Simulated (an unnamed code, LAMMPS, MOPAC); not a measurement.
# Ladder of methods for the lattice parameter c of corundum (α-Al2O3)

Reference value: 12.991 Å (measured, temperature not stated, not corrected to a static lattice; as tabulated in Lallet et al. (2009), arXiv:0801.3594).

**Question.** What do ionic model bush1994, MNDO semi-empirical Hartree-Fock (MOPAC), LDA, PBE, PBEsol-D3(BJ), r²SCAN+rVV10, PBE0 give, and how far is each from the reference?

**Answer.** 
```csv
level (code),value (Å),difference (%)
"ionic model bush1994 (shell model, LAMMPS)",13.011,+0.15
MNDO semi-empirical Hartree-Fock (MOPAC),13.254,+2.02
LDA (unnamed code),12.891,-0.77
PBE (unnamed code),13.123,+1.02
PBEsol-D3(BJ) (unnamed code),12.944,-0.36
r²SCAN+rVV10 (unnamed code),12.971,-0.15
PBE0 (unnamed code),12.978,-0.10
```

The reference's temperature isn't stated, so close values are not ranked against it. Off by more than 1.75 %, or 2.45 % on the side where a correction would as a rule narrow the miss (bounds picked here): MNDO semi-empirical Hartree-Fock (MOPAC) (+2.02 %).

The reference isn't brought to a static lattice, while the calculations are for one, so the differences are not the levels' errors alone.  MNDO semi-empirical Hartree-Fock (MOPAC): the method was fitted mainly to molecules. MNDO semi-empirical Hartree-Fock (MOPAC): the run uses a supercell at the zone centre in place of a k mesh. Cutoffs and k meshes differ between the levels. The unnamed code's density-functional and Hartree–Fock values are scalar-relativistic unless marked +SOC, with PAW data made under PBE.

Empirical potentials (ionic model bush1994) are fitted to chosen data: where that held the value shown, agreement is built in, and what lay outside the fit can be far off.

Differences are worked out from the printed values.

The unnamed code is a quantum-chemistry and plane-wave program.
